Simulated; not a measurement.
We consider rock-salt RbI, described by rVV10 (plane waves, PAW).

Settings: plane-wave cutoff 520 eV, 8×8×8 k mesh, Fermi–Dirac smearing 0.01 eV, scalar-relativistic PAW data made under PBE.

Results at a series of volumes:

```tsv
V (Å³/atom)	E − E_lowest (meV/atom)
45.510	8.21
46.478	3.49
47.447	0.83
48.415	0.00
49.383	0.79
50.352	3.00
51.320	6.47
```

Problem. Fit the third-order Birch–Murnaghan equation and give B0 and B′.

Solution. V0 = 48.408 Å³/atom, B0 = 13.3 GPa, B′ = 5.2 (fit to the energies at full precision).

Measured, for comparison: bulk modulus 13.1 GPa (4 K, zero-point motion not removed; as tabulated in Doll and Stoll (1998), arXiv:cond-mat/9801031); equilibrium volume per atom 47.89 Å³/atom (low temperature, zero-point motion not removed; as tabulated in Doll and Stoll (1998), arXiv:cond-mat/9801031). Computed (rounded) less measured: bulk modulus +2 %, equilibrium volume per atom +1.1 %.

Spin–orbit coupling is not included.

Static lattice: no zero-point or thermal effects.
